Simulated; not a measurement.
In DFT-PBEsol with PAW potentials, AlNi in the CsCl type structure (Pm-3m) relaxes to a = 2.862 Å. Its formation energy from the elements is -0.67 eV/atom, with no fitted shifts.

Electronic character: metallic (no gap). The magnetic state found is non-magnetic (starting moments vanished).

The bulk modulus is 173 GPa. The relaxed-ion elastic constants in GPa are C11 = 224, C12 = 147, C44 = 128. The elastic constants imply a Debye temperature near 529 K. The highest mode at Γ lies at 9.06 THz.

Measured, for comparison: a (Å) 2.882 [static lattice; 0 K; as given in H. Levämäki, M. P. J. Punkkinen, K. Kokko et al., Physical Review B (2014), arXiv:1402.3671] against 2.862; B₀ (GPa) 156 [room temperature; as given in arXiv:1910.09660] against 173; ΔH_f (eV/atom) -0.64 [room temperature; 298 K; as given in Amanda Wang, Ryan Kingsbury, Matthew McDermott et al., Scientific Reports (2021), doi:10.1038/s41598-021-94550-5] against -0.67. The calculation is for a static lattice.

Symmetry was held in the PBEsol relaxation. The workflow began spin-polarised and lost its moments. As this level gives no gap, shear constants depend on the k-mesh and smearing (Fermi–Dirac, 0.1 eV here). As this level gives no gap, phonon frequencies hold no LO–TO term and depend on the k-mesh and smearing (Fermi–Dirac, 0.1 eV here). The references are the lowest solids computed at this level, not always the standard phases.

Potentials: the earlier of the program's two PAW sets. The files were generated under PBE; for other functionals the program regenerates the frozen cores, and for LDA and PBEsol the local potential too.
